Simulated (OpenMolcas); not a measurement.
**C2H5Cl (chloroethane): r2SCAN/ANO-XS-VDZP (DKH2)**

What is the vertical singlet–triplet gap of C2H5Cl (chloroethane) at r2SCAN/ANO-XS-VDZP (DKH2)? 

Program for the calculation: OpenMolcas 26.06.

**What was measured.**

From NIST CCCBDB, for the gas: dipole moment 2.05 D.

How close the calculation comes is told below.

## Step 1: The structure to begin with

C2H5Cl has 8 atoms, charge 0, and is taken as a singlet. As SMILES, `CCCl`. The shape is that of a PBE0-D4/def2-TZVP optimisation.

Bond lengths: C1–C2 1.507 Å, C2–Cl3 1.788 Å, C1–H4 1.094 Å, C1–H5 1.091 Å, C1–H6 1.091 Å, C2–H7 1.089 Å, C2–H8 1.089 Å. Some angles: C1–C2–Cl3 111.4°, C1–C2–H7 111.9°, C1–C2–H8 111.9°, Cl3–C2–H7 106.3°, Cl3–C2–H8 106.3°, C2–C1–H4 109.6°, C2–C1–H5 111.0°, C2–C1–H6 111.0°, H7–C2–H8 108.7°, H4–C1–H5 108.4°.

## Step 2: A single-point energy at r2SCAN/ANO-XS-VDZP (DKH2)

job.inp

```
* C2H5Cl Kohn-Sham DFT

&GATEWAY
 Coord
 8
 bohr
 C     -0.83716757     1.10700156    -0.58766703
 C      0.52354862    -1.17002393     0.44811076
 Cl     3.52775963    -0.32968162     1.74512428
 H     -2.66320992     0.52832963    -1.36470352
 H      0.25520751     2.00112548    -2.09026386
 H     -1.17274514     2.50394381     0.89098697
 H      0.89765770    -2.57195505    -1.01240187
 H     -0.53105084    -2.06872098     1.97083317
 Basis=ANO-XS-VDZP
 Group=NoSym

&SEWARD
 Relativistic=R02E00
 GridInput
 Grid=Fine
 End of Grid

&SCF
 KSDFT=2
 1.0 MGGA_X_R2SCAN
 1.0 MGGA_C_R2SCAN
 PrOrbitals=1 1
```

The run is started by

```sh
$ export MOLCAS_MEM=1860
$ pymolcas job.inp > job.log
```

Output, shortened:

```text
--- Start Module: gateway ---
[...]
--- Stop Module: gateway /rc=_RC_ALL_IS_WELL_ ---
--- Start Module: seward ---
[...]
      Basis functions           71
--- Stop Module: seward /rc=_RC_ALL_IS_WELL_ ---
[...]
--- Start Module: scf ---
[...]
       Convergence after  11 Iterations
[...]
::    Total KS-DFT energy                            -540.7682475471
[...]
      Total spin, S                                     0.0000000000
[...]
      Total electronic charge=   34.000000
      Total            charge=   -0.000000
[...]
      Dipole Moment (debye):
      Origin of the operator (angstrom)=    0.9620   -0.0983    0.4773
                   X= -1.8717E+00               Y= -3.4248E-01               Z= -8.3862E-01           Total=  2.0794E+00
      Quadrupole Moment (debye*angstrom):
[...]
--- Stop Module: scf /rc=_RC_ALL_IS_WELL_ ---
[...]
```

It took 9.3 s on 1 thread of Arm Neoverse V1, shared host; peak memory 0.42 GiB.

## Step 3: The triplet

Changes to job.inp since step 2:

```diff
@@ -1,2 +1,3 @@
 * C2H5Cl Kohn-Sham DFT
+>>> EXPORT MOLCAS_PRINT=2
 
@@ -24,2 +25,4 @@
 &SCF
+ UHF
+ Spin=3
  KSDFT=2
```

The run is started by

```sh
$ export MOLCAS_MEM=1860
$ pymolcas job.inp > job.log
```

Output, shortened:

```text
--- Start Module: gateway ---
[...]
--- Stop Module: gateway /rc=_RC_ALL_IS_WELL_ ---
--- Start Module: seward ---
[...]
      Basis functions           71
--- Stop Module: seward /rc=_RC_ALL_IS_WELL_ ---
[...]
--- Start Module: scf ---
[...]
       Convergence after  19 Iterations
[...]
::    Total KS-DFT energy                            -540.5086643086
[...]
      Total spin, S                                     1.0016667729
[...]
      Total electronic charge=   34.000000
      Total            charge=   -0.000000
[...]
      Dipole Moment (debye):
      Origin of the operator (angstrom)=    0.9620   -0.0983    0.4773
                   X= -3.7652E-01               Y= -2.2247E-01               Z= -1.4277E-01           Total=  4.6004E-01
      Quadrupole Moment (debye*angstrom):
[...]
--- Stop Module: scf /rc=_RC_ALL_IS_WELL_ ---
[...]
```

Wall time 21 s (1 thread of Arm Neoverse V1, shared host); peak memory 0.42 GiB.

## Step 4: What came out

At r2SCAN/ANO-XS-VDZP (DKH2):

```
                                        quantity          value
                           singlet: total energy  -540.76825 Eh
                          singlet: dipole moment         2.08 D
                            singlet: HOMO energy       -6.97 eV
                            singlet: LUMO energy        0.70 eV
                          singlet: HOMO–LUMO gap        7.67 eV
                           triplet: total energy  -540.50866 Eh
                          triplet: dipole moment         0.46 D
     triplet: HOMO energy (highest over α and β)       -0.30 eV
                                   triplet: ⟨S²⟩          2.005
vertical energy of the triplet above the singlet       7.064 eV
```

**Reading.** This program's gradients are faulty for this kind of reference, so any forces in the log (triplet) can't be trusted; the energy can. At this shape the triplet lies 7.06 eV (682 kJ/mol) above the singlet. Mulliken charges (singlet) run from -0.47 on C1 to +0.21 on H7; they depend strongly on the basis. At r2SCAN/ANO-XS-VDZP: The measured dipole moment is 2.05 D (NIST CCCBDB); the computed value is 0.03 D (1.4 %) too high.
